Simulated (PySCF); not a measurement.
# CH2O− (SMILES [CH2][O-]): U-wB97X-V/STO-3G

Aim: the energy change on altering one bond length of CH2O− at U-wB97X-V/STO-3G, from 2 runs. The job is set up through a Python script.

The results are computed with PySCF 2.14.0.

13 further runs of the same task are left out: 3 that didn't finish, 10 set aside as unsound or not needed.

## Step 1: The system as given

CH2O−: 4 atoms, total charge -1, spin state doublet. SMILES: `[CH2][O-]`. The shape is that of a GFN2-xTB optimisation.

Bond lengths: C1–O2 1.311 Å, C1–H3 1.124 Å, C1–H4 1.124 Å. Angles: O2–C1–H3 118.5°, O2–C1–H4 118.5°, H3–C1–H4 110.3°.

## Step 2: The energy at U-wB97X-V/STO-3G

run.py reads:

```python
from pyscf import gto, dft

system = gto.M(
    atom=[
    ('C', (0.036110, -0.032540, -0.180550)),
    ('O', (1.007360, 0.694860, 0.314680)),
    ('H', (-0.979250, 0.436130, -0.296840)),
    ('H', (-0.064230, -1.098450, 0.162710)),
],
    basis='sto-3g',
    max_memory=1860,
    verbose=4,
    charge=-1,
    spin=1,
)

myscf = dft.UKS(system)
myscf.xc = 'wb97x-v'
myscf.grids.level = 5
myscf.conv_tol = 1e-10
myscf.nlcgrids.level = 1
myscf.kernel()
if not myscf.converged:
    myscf = myscf.newton().run(myscf.mo_coeff, myscf.mo_occ)

etot = myscf.e_tot
print('E(%s) = %.9f' % ('WB97X-V', etot))
```

On the command line:

```bash
$ OMP_NUM_THREADS=1 python run.py
```

The program printed:

```text
PySCF version 2.14.0

[INPUT] num. atoms = 4
[INPUT] num. electrons = 17
[INPUT] charge = -1
[INPUT] spin (= nelec alpha-beta = 2S) = 1
[INPUT] symmetry False subgroup None
[INPUT] Mole.unit = angstrom
[INPUT] Symbol           X                Y                Z      unit          X                Y                Z       unit  Magmom
[INPUT]  1 C      0.036110000000  -0.032540000000  -0.180550000000 AA    0.068238010358  -0.061491688093  -0.341190051790 Bohr   0.0
[INPUT]  2 O      1.007360000000   0.694860000000   0.314680000000 AA    1.903634508842   1.313095094915   0.594659016878 Bohr   0.0
[INPUT]  3 H     -0.979250000000   0.436130000000  -0.296840000000 AA   -1.850514307480   0.824166254707  -0.560946302816 Bohr   0.0
[INPUT]  4 H     -0.064230000000  -1.098450000000   0.162710000000 AA   -0.121377108981  -2.075769661528   0.307477337728 Bohr   0.0

nuclear repulsion = 29.3577171283819
number of shells = 8
number of NR pGTOs = 36
number of NR cGTOs = 12
basis = sto-3g
ecp = {}

******** <class 'pyscf.dft.uks.UKS'> ********
method = UKS
initial guess = minao
damping factor = 0
level_shift factor = 0
DIIS = <class 'pyscf.scf.diis.CDIIS'>
diis_start_cycle = 1
diis_space = 8
diis_damp = 0
SCF conv_tol = 1e-10
SCF conv_tol_grad = None
SCF max_cycles = 50
direct_scf = True
direct_scf_tol = 1e-13
number electrons alpha = 9  beta = 8
XC library pyscf.dft.libxc version 7.0.0
    S. Lehtola, C. Steigemann, M. J.T. Oliveira, and M. A.L. Marques.,  SoftwareX 7, 1–5 (2018)
XC functionals = wb97x-v
    N. Mardirossian and M. Head-Gordon.,  Phys. Chem. Chem. Phys. 16, 9904-9924 (2014)
radial grids:
    Treutler-Ahlrichs [JCP 102, 346 (1995); DOI:10.1063/1.469408] (M4) radial grids

becke partition: Becke, JCP 88, 2547 (1988); DOI:10.1063/1.454033
pruning grids: <function nwchem_prune>
grids dens level: 5
symmetrized grids: False
atomic radii adjust function: <function treutler_atomic_radii_adjust>
** Following is NLC and NLC Grids **
NLC functional = wb97x-v
radial grids:
    Treutler-Ahlrichs [JCP 102, 346 (1995); DOI:10.1063/1.469408] (M4) radial grids

becke partition: Becke, JCP 88, 2547 (1988); DOI:10.1063/1.454033
pruning grids: <function nwchem_prune>
grids dens level: 1
symmetrized grids: False
atomic radii adjust function: <function treutler_atomic_radii_adjust>
small_rho_cutoff = 0
Set gradient conv threshold to 1e-05
tot grids = 133040
tot grids = 15304
init E= -112.822266486296
[... the frontier-level lines of each cycle are left out ...]

cycle= 1 E= -112.573355553762  delta_E= 0.249  |g|= 0.394  |ddm|= 1.85
cycle= 2 E= -112.627657076502  delta_E= -0.0543  |g|= 0.396  |ddm|= 1.15
cycle= 3 E= -112.716112272744  delta_E= -0.0885  |g|= 0.0269  |ddm|= 0.512
cycle= 4 E= -112.717510766062  delta_E= -0.0014  |g|= 0.0164  |ddm|= 0.076
cycle= 5 E= -112.718005216046  delta_E= -0.000494  |g|= 0.00467  |ddm|= 0.0546
cycle= 6 E= -112.718059533962  delta_E= -5.43e-05  |g|= 0.000816  |ddm|= 0.0237
cycle= 7 E= -112.718060310737  delta_E= -7.77e-07  |g|= 0.000143  |ddm|= 0.00204
cycle= 8 E= -112.718060349561  delta_E= -3.88e-08  |g|= 3.25e-05  |ddm|= 0.000532
cycle= 9 E= -112.7180603516  delta_E= -2.04e-09  |g|= 5.13e-06  |ddm|= 0.000118
cycle= 10 E= -112.718060351668  delta_E= -6.82e-11  |g|= 1.38e-06  |ddm|= 2.27e-05
Extra cycle  E= -112.718060351671  delta_E= -2.9e-12  |g|= 7.62e-07  |ddm|= 3.84e-06
converged SCF energy = -112.718060351671  <S^2> = 0.75122918  2S+1 = 2.0012288
E(WB97X-V) = -112.718060352
```

It took 19 s on 1 thread of Arm Neoverse N1, shared host; peak memory 0.18 GiB.

## Step 3: The distorted shape

run.py reads:

```python
from pyscf import gto, dft

molecule = gto.M(
    atom='''
C     -0.298802    -0.336379    -0.528339
O      1.903635     1.313095     0.594659
H     -2.217554     0.549279    -0.748095
H     -0.488417    -2.350657     0.120328
''',
    spin=1,
    charge=-1,
    unit='bohr',
    max_memory=1860,
    verbose=4,
    basis='sto-3g',
)

mf = dft.UKS(molecule, xc='wb97x-v')
mf.conv_tol = 1e-10
mf.grids.level = 5
mf.nlcgrids.level = 1
mf.kernel()
if not mf.converged:
    mf = mf.newton().run(mf.mo_coeff, mf.mo_occ)

energy = mf.e_tot
print('E = %.10f Eh' % energy)
```

On the command line:

```bash
$ OMP_NUM_THREADS=1 python run.py
```

The program printed:

```text
PySCF version 2.14.0

[INPUT] num. atoms = 4
[INPUT] num. electrons = 17
[INPUT] charge = -1
[INPUT] spin (= nelec alpha-beta = 2S) = 1
[INPUT] symmetry False subgroup None
[INPUT] Mole.unit = bohr
[INPUT] Symbol           X                Y                Z      unit          X                Y                Z       unit  Magmom
[INPUT]  1 C     -0.158119208977  -0.178004101032  -0.279584958440 AA   -0.298802000000  -0.336379000000  -0.528339000000 Bohr   0.0
[INPUT]  2 O      1.007360259910   0.694859949773   0.314679991068 AA    1.903635000000   1.313095000000   0.594659000000 Bohr   0.0
[INPUT]  3 H     -1.173479040784   0.290665929237  -0.395874825603 AA   -2.217554000000   0.549279000000  -0.748095000000 Bohr   0.0
[INPUT]  4 H     -0.258459145826  -1.243914115090   0.063674835436 AA   -0.488417000000  -2.350657000000   0.120328000000 Bohr   0.0

nuclear repulsion = 25.721105469339
number of shells = 8
number of NR pGTOs = 36
number of NR cGTOs = 12
basis = sto-3g
ecp = {}

******** <class 'pyscf.dft.uks.UKS'> ********
method = UKS
initial guess = minao
damping factor = 0
level_shift factor = 0
DIIS = <class 'pyscf.scf.diis.CDIIS'>
diis_start_cycle = 1
diis_space = 8
diis_damp = 0
SCF conv_tol = 1e-10
SCF conv_tol_grad = None
SCF max_cycles = 50
direct_scf = True
direct_scf_tol = 1e-13
number electrons alpha = 9  beta = 8
XC library pyscf.dft.libxc version 7.0.0
    S. Lehtola, C. Steigemann, M. J.T. Oliveira, and M. A.L. Marques.,  SoftwareX 7, 1–5 (2018)
XC functionals = wb97x-v
    N. Mardirossian and M. Head-Gordon.,  Phys. Chem. Chem. Phys. 16, 9904-9924 (2014)
radial grids:
    Treutler-Ahlrichs [JCP 102, 346 (1995); DOI:10.1063/1.469408] (M4) radial grids

becke partition: Becke, JCP 88, 2547 (1988); DOI:10.1063/1.454033
pruning grids: <function nwchem_prune>
grids dens level: 5
symmetrized grids: False
atomic radii adjust function: <function treutler_atomic_radii_adjust>
** Following is NLC and NLC Grids **
NLC functional = wb97x-v
radial grids:
    Treutler-Ahlrichs [JCP 102, 346 (1995); DOI:10.1063/1.469408] (M4) radial grids

becke partition: Becke, JCP 88, 2547 (1988); DOI:10.1063/1.454033
pruning grids: <function nwchem_prune>
grids dens level: 1
symmetrized grids: False
atomic radii adjust function: <function treutler_atomic_radii_adjust>
small_rho_cutoff = 0
Set gradient conv threshold to 1e-05
tot grids = 133040
tot grids = 15304
init E= -112.43196331658
[... the frontier-level lines of each cycle are left out ...]

cycle= 1 E= -112.453736787906  delta_E= -0.0218  |g|= 0.456  |ddm|= 1.74
cycle= 2 E= -112.361469188116  delta_E= 0.0923  |g|= 0.702  |ddm|= 1.58
cycle= 3 E= -112.674808396551  delta_E= -0.313  |g|= 0.0561  |ddm|= 0.859
cycle= 4 E= -112.678222297424  delta_E= -0.00341  |g|= 0.0247  |ddm|= 0.118
cycle= 5 E= -112.679147733907  delta_E= -0.000925  |g|= 0.0112  |ddm|= 0.0621
cycle= 6 E= -112.679545680292  delta_E= -0.000398  |g|= 0.00297  |ddm|= 0.0655
cycle= 7 E= -112.67956573566  delta_E= -2.01e-05  |g|= 0.000939  |ddm|= 0.0122
cycle= 8 E= -112.679568250042  delta_E= -2.51e-06  |g|= 0.000268  |ddm|= 0.00468
cycle= 9 E= -112.679568522121  delta_E= -2.72e-07  |g|= 8.34e-05  |ddm|= 0.00163
cycle= 10 E= -112.679568542184  delta_E= -2.01e-08  |g|= 1.87e-05  |ddm|= 0.000498
cycle= 11 E= -112.679568543262  delta_E= -1.08e-09  |g|= 3.92e-06  |ddm|= 0.0001
cycle= 12 E= -112.67956854331  delta_E= -4.79e-11  |g|= 1.14e-06  |ddm|= 2.08e-05
Extra cycle  E= -112.679568543312  delta_E= -2.64e-12  |g|= 6.71e-07  |ddm|= 3.03e-06
converged SCF energy = -112.679568543312  <S^2> = 0.75115324  2S+1 = 2.0011529
E = -112.6795685433 Eh
```

It took 22 s on 1 thread of Arm Neoverse N1, shared host; peak memory 0.18 GiB.

## Step 4: Results

At U-wB97X-V/STO-3G:

```
                                                         quantity          value
                                        first shape: total energy  -112.71806 Eh
                  first shape: HOMO energy (highest over α and β)        7.12 eV
                   first shape: LUMO energy (lowest over α and β)       17.33 eV
                                                first shape: ⟨S²⟩          0.751
                                    distorted shape: total energy  -112.67957 Eh
              distorted shape: HOMO energy (highest over α and β)        5.73 eV
               distorted shape: LUMO energy (lowest over α and β)       15.64 eV
                                            distorted shape: ⟨S²⟩          0.751
energy change with the C1–O2 bond stretched from 1.311 to 1.573 Å       1.047 eV
```

With the C1–O2 bond stretched from 1.311 to 1.573 Å the energy rises by 1.05 eV (24 kcal/mol). The first shape isn't relaxed at this level, so the change isn't measured from a minimum. The minimal basis adds a large error of its own. Mulliken charges (first shape) run from -0.45 on O2 to -0.13 on H3; they depend strongly on the basis. The HOMO (first shape) lies at positive energy, 7.12 eV; only total energies tell whether the electron is bound. The HOMO (distorted shape) lies at positive energy, 5.73 eV; only total energies tell whether the electron is bound.
